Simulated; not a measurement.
In plane-wave PAW LDA, CsCl in the CsCl type structure (Pm-3m) relaxes to a = 3.969 Å. Cs has 8 nearest neighbours from 3.44 Å (cubic); Cl has 8 nearest neighbours from 3.44 Å (cubic). Against the elements it lies at -195 kJ/mol-atom, with no fitted shifts.

It is gapped at this level: 4.99 eV (direct). The valence maximum lies at Γ and the conduction minimum at Γ.

The bulk modulus is 24.8 GPa.

Measured, for comparison: B₀ (GPa) 18.2 [room temperature; as given in arXiv:1605.08080] against 24.8; ΔH_f (eV/atom) -2.29 [room temperature; 298 K; as given in McBride, Gordon, Reno, NASA TM-4513 (1993)] against -2.03. The calculation is for a static lattice.

The cell was relaxed with LDA under the symmetry of its start. The references are the lowest solids computed at this level, not always the standard phases (solids in place of the gases). Scalar-relativistic: spin–orbit coupling is off unless named, which matters more the heavier the elements.

Potentials: the earlier of the program's two PAW sets. The files were generated under PBE; for other functionals the program regenerates the frozen cores, and for LDA and PBEsol the local potential too.
